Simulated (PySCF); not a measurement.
# NEVPT2(2,2)/STO-3G run of [NH4]+ (ammonium)

What is the energy change on altering one bond length of [NH4]+ (ammonium) at NEVPT2(2,2)/STO-3G? 

The results are computed with PySCF 2.14.0.

15 further runs of the same task are left out: 2 that didn't finish, 13 set aside as unsound or not needed.

**What is known from experiment.**

The rotational data for the gas-phase ion belong to the deuterated isotopologue $\mathrm{NH_3D^+}$, a prolate symmetric top. Its ground-state constant is $B_0 = 131412.1315 \pm 0.013$ MHz ($1\sigma$), from millimetre-wave action spectroscopy of ions in a 4 K trap, fitted together with earlier ro-vibrational data [2]. The $J_K = 1_0$–$0_0$ frequency, equal to $2B_0 - 4D_J$, is $262817 \pm 6$ MHz ($3\sigma$), derived from infrared laser spectra, in a discharge, of the isotopologue's $\nu_4$ band, which is an N–H stretch and not the bend that carries this label in $\mathrm{NH_4^+}$ [1]. Zero-point motion places $B_0$ slightly below the equilibrium constant.

The vibrational values come from infrared spectra of ions in ices. The $\nu_4$ bend lies near 1450 cm$^{-1}$ in unphotolysed HNCO/NH$_3$ ice warmed to 120 K [4], near 1475 cm$^{-1}$ in photolysed H$_2$O/CO$_2$/NH$_3$/O$_2$ ices at 160 K [4], and near 1490 cm$^{-1}$ in ion-irradiated H$_2$O:NH$_3$:CO ice at 13 K [3]. Differences in matrix, counterion and temperature may explain the spread. A broad feature at 3000 cm$^{-1}$ in the HNCO/NH$_3$ ice is assigned to $\nu_1$, following earlier literature, and blends with overtones and combinations [4]. That stretch is infrared-inactive in the free tetrahedral ion, so the feature is a doubtful measure of its frequency.

Sources

[1] "Improved determination of the 1(0)-0(0) rotational frequency of NH3D+ from the high resolution spectrum of the v4 infrared band" (2013, arXiv:1306.3792)
[2] "Laboratory rotational ground state transitions of NH$_3$D$^+$ and CF$^+$" (2016, arXiv:1607.02369)
[3] "Radiolysis of ammonia-containing ices by energetic, heavy and highly charged ions inside dense astrophysical environments" (2009, arXiv:0910.3595)
[4] "Origin of the 6.85 micron band near young stellar objects: The ammonium ion (NH4+) revisited" (2002, arXiv:astro-ph/0212230)

The runs below aren't set against these values.

## (1) The structure to begin with

[NH4]+ has 5 atoms, charge +1, and is taken as a singlet. SMILES: `[NH4+]`. The shape is that of a PBE0-D4/def2-TZVP optimisation.

Bond lengths: N1–H2 1.024 Å, N1–H3 1.024 Å, N1–H4 1.024 Å, N1–H5 1.024 Å. Angles: H2–N1–H3 109.5°, H2–N1–H4 109.5°, H2–N1–H5 109.5°, H3–N1–H4 109.5°, H3–N1–H5 109.5°, H4–N1–H5 109.5°.

## (2) The energy at NEVPT2(2,2)/STO-3G

input.py reads:

```python
import numpy
from pyscf import gto, scf, mp, mcscf, mrpt

molecule = gto.Mole()
molecule.atom = '''
N      0.000019     0.000019     0.000000
H      0.856670    -0.846333     1.513690
H     -1.837626     0.408521     0.444482
H      0.045240    -1.197066    -1.518678
H      0.935717     1.634859    -0.439513
'''
molecule.basis = 'sto-3g'
molecule.charge = 1
molecule.max_memory = 1860
molecule.verbose = 3
molecule.spin = 0
molecule.unit = 'bohr'
molecule.build()

myscf = molecule.RHF()
myscf.conv_tol = 1e-10
myscf.kernel()
if not myscf.converged:
    myscf = myscf.newton().run(myscf.mo_coeff, myscf.mo_occ)

pt = mp.MP2(scf.addons.convert_to_uhf(myscf)).run()
noons, natorbs = mcscf.addons.make_natural_orbitals(pt)
print('natural occupations', numpy.round(noons[:40], 4))
cas = mcscf.CASSCF(myscf, 2, 2)
cas.fix_spin_(ss=0.0)
cas.natorb = True
cas.kernel(natorbs)
e_pt2 = mrpt.NEVPT(cas).kernel()
e_final = cas.e_tot + e_pt2
print('Final energy', e_final)
```

Command:

```console
$ OMP_NUM_THREADS=1 python input.py
```

Standard output:

```text
converged SCF energy = -55.8672499769933
E(UMP2) = -55.9286254620938  E_corr = -0.0613754851004476
E(SCS-UMP2) = -55.936160738907  E_corr = -0.0689107619136831
natural occupations [2.     1.9925 1.9878 1.9878 1.9878 0.0116 0.0116 0.0116 0.0093]
CASSCF energy = -55.8821302086790
CASCI E = -55.8821302086790  E(CI) = -2.86048647447285  S^2 = 0.0000000
Sr    (-1)',   E = -0.00000000000238
Si    (+1)',   E = -0.00000000000071
Sijrs (0)  ,   E = -0.03830977943669
Sijr  (+1) ,   E = -0.00098479659558
Srsi  (-1) ,   E = -0.00148807368794
Srs   (-2) ,   E = -0.00038059875374
Sij   (+2) ,   E = -0.00032339124972
Sir   (0)' ,   E = -0.00913920815319
Nevpt2 Energy = -0.050625847879937
Final energy -55.93275605655891
```

Run time: 0.7 s. Hardware: 1 thread of Arm Neoverse V2, shared host; peak memory 0.12 GiB.

## (3) The distorted shape

input.py reads:

```python
import numpy
from pyscf import gto, scf, mp, mcscf, mrpt

mol = gto.M(
    atom='''
N       -0.396096      -0.692061       0.186057
H        0.057224      -1.139931       0.987067
H       -1.368536      -0.475891       0.421267
H       -0.372166      -1.325531      -0.617593
H        0.495160       0.865130      -0.232580
''',
    max_memory=1860,
    verbose=4,
    charge=1,
    spin=0,
    basis='sto-3g',
)

mf = mol.RHF()
mf.conv_tol = 1e-10
mf.kernel()
if not mf.converged:
    mf = mf.newton().run(mf.mo_coeff, mf.mo_occ)

pt = mp.MP2(scf.addons.convert_to_uhf(mf)).run()
noons, natorbs = mcscf.addons.make_natural_orbitals(pt)
print('natural occupations', numpy.round(noons[:40], 4))
cas = mcscf.CASSCF(mf, 2, 2)
cas.fix_spin_(ss=0.0)
cas.natorb = True
cas.kernel(natorbs)
e_pt2 = mrpt.NEVPT(cas).kernel()
e_final = cas.e_tot + e_pt2
print('Final energy', e_final)
```

Command:

```console
$ OMP_NUM_THREADS=1 python input.py
```

Standard output:

```text
PySCF version 2.14.0

[... 53 lines left out ...]
converged SCF energy = -55.6695378665297
[... 31 lines left out ...]
sorting_mo_energy = False
[... 18 lines left out ...]
1-step CASSCF converged in   2 macro ( 13 JK   5 micro) steps
[... 2 lines left out ...]
Natural orbital (expansion on meta-Lowdin AOs) in CAS space
[... 8 lines left out ...]
CASSCF energy = -55.7265483165058
[... 2 lines left out ...]
******** <class 'pyscf.mrpt.nevpt2.NEVPT'> ********
NEVPT2 (1e+1e, 2o), ncore = 4, nvir = 3
root = 0
Natural occ [1.81278562 0.18721438]
Natural orbital (expansion on meta-Lowdin AOs) in CAS space
               #1        #2
0 N 1s          -0.00146  -0.00106
0 N 2s          -0.23555   0.20532
0 N 2px         -0.36469   0.27433
[... 5 lines of this table left out ...]
4 H 1s          -0.60456  -0.79599
<CAS-nat-orb|mo-hf>  5      5       -0.98920067
<CAS-nat-orb|mo-hf>  6      6       -0.99252238
Sr    (-1)',   E = 0.00000000000071
Si    (+1)',   E = 0.00000000000042
Sijrs (0)  ,   E = -0.03838017586742
Sijr  (+1) ,   E = -0.00122105258134
Srsi  (-1) ,   E = -0.00174433750974
Srs   (-2) ,   E = -0.00026028386334
Sij   (+2) ,   E = -0.00010375195656
Sir   (0)' ,   E = -0.01011821450047
Nevpt2 Energy = -0.051827816277737
Final energy -55.77837613278349
```

Run time: 0.66 s. Hardware: 1 thread of Arm Neoverse V2, shared host; peak memory 0.12 GiB.

## (4) Summary of results

At NEVPT2(2,2)/STO-3G:

| quantity | value |
| --- | --- |
| first shape: total energy | -55.93276 Eh |
| first shape: HOMO energy (Hartree–Fock orbitals) | -27.40 eV |
| first shape: LUMO energy (Hartree–Fock orbitals) | 6.39 eV |
| first shape: HOMO–LUMO gap (Hartree–Fock orbitals) | 33.79 eV |
| distorted shape: total energy | -55.77838 Eh |
| distorted shape: HOMO energy (Hartree–Fock orbitals) | -20.24 eV |
| distorted shape: LUMO energy (Hartree–Fock orbitals) | -5.10 eV |
| distorted shape: HOMO–LUMO gap (Hartree–Fock orbitals) | 15.14 eV |
| energy change with the N1–H5 bond stretched from 1.024 to 1.842 Å | 4.201 eV |

**Reading.** With the N1–H5 bond stretched from 1.024 to 1.842 Å the energy rises by 4.20 eV (405 kJ/mol). The first shape isn't relaxed at this level, so the change isn't measured from a minimum. The minimal basis adds a large error of its own. Mulliken charges (first shape) of the mean-field density run from -0.43 on N1 to +0.36 on H2. Mulliken charges (distorted shape) of the mean-field density run from -0.38 on N1 to +0.47 on H5.
